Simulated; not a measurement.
# B2H (doublet): one geometry, many settings at scale of all distances = 1.751, part 3 of 3

Gaussian basis; the settings change from run to run.

## 6. CCSDT(Q) on ROHF/def2-SVP

Input file in.yaml:

```yaml
crystal:
  periodic: [false, false, false]
  atoms:
    - {symbol: B, position_ang: [0.000000, 0.000000, 0.201521]}
    - {symbol: B, position_ang: [0.000000, 0.000000, -2.464747]}
    - {symbol: H, position_ang: [0.000000, 0.000000, 2.263226]}
basis:
  gaussian: {orbitals: def2-SVP}
magnetization: {spin_polarized: false, initial_magnetization: 1}
correlation: {method: ccsdt_q, electrons: outside_noble_gas}
```

Run with:

```bash
$ dft run in.yaml --threads 1 --pin off --events-out ev --progress --plain --max-ram 2393MiB
```

Output (excerpt; [...] marks lines left out):

```text
Functional definition: HF
  name "HF"
  cite "Fock, Z. Phys. 61, 126 (1930) doi:10.1007/BF01340294"
  parent pbe
[...]
571 factors; integrals over basis functions are off by at most 1.3e-7 eV
[...]
mean field -1347.07143757 eV, -49.5039622527 hartree, gradient 1.7e-6 eV, S^2 0.750000; 15 other end points of the search recorded, 0 dependent functions left out
[...]
reference -1347.07143757 eV, -49.5039622527 hartree; 4, 3 occupied and 27, 28 virtual orbitals, 571 factors
second order -2.99674485 eV of doubles, -0.05154115 eV of singles
cycle   1  -3.88270038 eV  change   -8.3e-1 eV  update   1.2e-1
[...]
cycle  34  -4.90236471 eV  change   -3.6e-7 eV  update   2.5e-7
perturbative correction -0.01853671 eV, -0.0006812114 hartree
Total energy: -1351.99233898 eV, -49.6848020442 hartree
```

It took 10 s on 1 thread of Arm Neoverse V1, shared host.

From the report: correlation -4.9209 eV; T1 0.085; largest double amplitude 0.22.

## 7. CCSDT(Q) on UHF/6-31G*

Changes to in.yaml since step 6:

```diff
@@ -7,4 +7,5 @@
 basis:
-  gaussian: {orbitals: def2-SVP}
-magnetization: {spin_polarized: false, initial_magnetization: 1}
+  gaussian: {orbitals: "6-31G*"}
+magnetization: {spin_polarized: true, initial_magnetization: 1}
 correlation: {method: ccsdt_q, electrons: outside_noble_gas}
+output: {forces: true}
```

Launched as before.

Output (excerpt; [...] marks lines left out):

```text
Functional definition: HF
  name "HF"
  cite "Fock, Z. Phys. 61, 126 (1930) doi:10.1007/BF01340294"
  parent pbe
[...]
532 factors; integrals over basis functions are off by at most 1.2e-7 eV
[...]
mean field -1348.74724940 eV, -49.5655472016 hartree, gradient 5.2e-6 eV, S^2 1.366374; 42 other end points of the search recorded, 0 dependent functions left out
[...]
perturbative correction -0.02663441 eV, -0.0009787966 hartree
[...]
Total energy: -1353.03910882 eV, -49.7232701262 hartree
Atom 0 at     0.000000     0.000000     0.201521 Å, force     0.000000    -0.000000     0.979502 eV/Å
Atom 1 at     0.000000     0.000000    -2.464747 Å, force    -0.000000     0.000000     1.094647 eV/Å
Atom 2 at     0.000000     0.000000     2.263226 Å, force    -0.000000    -0.000000    -2.074148 eV/Å
Dipole moment:     0.000000    -0.000000    -0.083230 e Å
```

It took 65 s on 1 thread of Arm Neoverse V1, shared host; peak memory 0.48 GiB.

From the report: ⟨S²⟩ of the determinant 1.366 (pure doublet: 0.75); correlation -4.2919 eV; T1 0.131; largest double amplitude 0.19. The determinant is far from a pure spin state, so its energy mixes those of several spin states (harmless only where they are near-degenerate, as at dissociation).

## 8. All runs side by side

Where basis and cores are those of an earlier FCI/6-31G run (-1352.0965 eV), and the state is the same kind, the miss against it is given. † marks a result that the program doubts.

```
                                         level         correlated  functions  energy (eV)  from FCI (meV)    time
               CCSD/6-31G (on PBE0 orbitals) †  outside noble gas         20   -1351.7726           323.9   1.1 s
                              MP2 on UHF/6-31G                all         20   -1350.2607                  0.72 s
                  MRCISD+Q(relaxed)(5,4)/6-31G                all         20   -1352.1931                   1.8 s
MRCISD+Q(7,5)/6-31G (mean of several states) †  outside noble gas         20   -1351.9222                   2.6 s
                     CCSDT(Q) on ROHF/def2-SVP  outside noble gas         33   -1351.9923                    10 s
                        CCSDT(Q) on UHF/6-31G*  outside noble gas         32   -1353.0391                    65 s
```

## 9. Outcome

The summary covers parts 1 to 3.

| quantity | value |
| --- | --- |
| runs | 6 |
| quickest | MP2 on UHF/6-31G, 0.72 s |
| slowest | CCSDT(Q) on UHF/6-31G*, 65 s |

**Reading.** Total energies in different bases, with other cores or another treatment of relativity can't be set against each other. CCSDT(Q) on UHF/6-31G* took 90 times as long as MP2 on UHF/6-31G; the jobs differ in more than the method. Cores frozen from Kohn-Sham orbitals shift the total energy.
